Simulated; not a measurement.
According to the unnamed program at the PBEsol level (PAW), SrO in the rock salt structure (Fm-3m) relaxes to a = 5.123 Å. Sr has 6 nearest neighbours from 2.56 Å (octahedral); O has 6 nearest neighbours from 2.56 Å (octahedral). Against the elements it lies at -2.77 eV/atom, with no fitted shifts.

The Kohn–Sham gap is 3.20 eV (indirect). The valence maximum lies at Γ and the conduction minimum at X (3 equivalent valleys). The screened hybrid HSE06 puts the gap at 4.79 eV. Gap from PBEsol with spin–orbit coupling: 3.18 eV. Electrons at the band edge weigh 0.39, 0.39, 1.2 mₑ (principal values).

An equation-of-state fit gives a bulk modulus of 93.8 GPa. The relaxed-ion elastic constants in GPa are C11 = 184, C12 = 48.8, C44 = 54.8. The elastic constants imply a Debye temperature near 440 K. Perturbation theory gives ε∞ = 3.87. Born charges are Sr +2.46, O -2.46 e.

Measured, for comparison: a (Å) 5.160 [room temperature; 300 K; as given in Juan A. Santana, Jaron T. Krogel, Paul R. C. Kent et al., The Journal of Chemical Physics (2016), arXiv:1608.06321] against 5.123; B₀ (GPa) 91.0 [room temperature; 300 K; as given in Juan A. Santana, Jaron T. Krogel, Paul R. C. Kent et al., The Journal of Chemical Physics (2016), arXiv:1608.06321] against 93.8; K_Hill (GPa) 91.2 [temperature not stated; as given in Cormac Toher, Corey Oses, Jose J. Plata et al., Physical Review Materials (2017), arXiv:1611.05714] against 93.9. The calculation is for a static lattice.

The cell was relaxed with PBEsol under the symmetry of its start. The references are the lowest solids computed at this level, not always the standard phases (solids in place of the gases). Scalar-relativistic: spin–orbit coupling is off unless named, which matters more the heavier the elements.

Potentials: the earlier of the program's two PAW sets. The files were generated under PBE; for other functionals the program regenerates the frozen cores, and for LDA and PBEsol the local potential too.
